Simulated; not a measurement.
SiC (wurtzite): measured values beside static-lattice DFT from the program (plane waves, PAW), each functional on its own relaxed cell.

Basis and source of the measured values:
- a, c: room temperature; as given in Beate Paulus, Fa-Jian Shi, Hermann Stoll, Journal of Physics Condensed Matter (1997), arXiv:cond-mat/9701136
- gap: temperature not stated; as given in Daiki Deguchi, Kazunori Sato, Hiori Kino et al., Japanese Journal of Applied Physics (2016), arXiv:1512.06930

```tsv
quantity	measured	PBEsol
a (Å)	3.076	(withheld)
c (Å)	5.048	(withheld)
gap (eV)	3.33	(withheld)
```

Question: What belongs in the gaps?

Answer: 
- a (Å), PBEsol: 3.076
- c (Å), PBEsol: 5.048
- gap (eV), PBEsol: 2.12

Where the basis is not the static lattice, differences also hold thermal and zero-point effects, which the calculations leave out.

The cell was relaxed under the symmetry of its start.

Potentials: the later of the program's two PAW sets.

The program is a plane-wave DFT code.
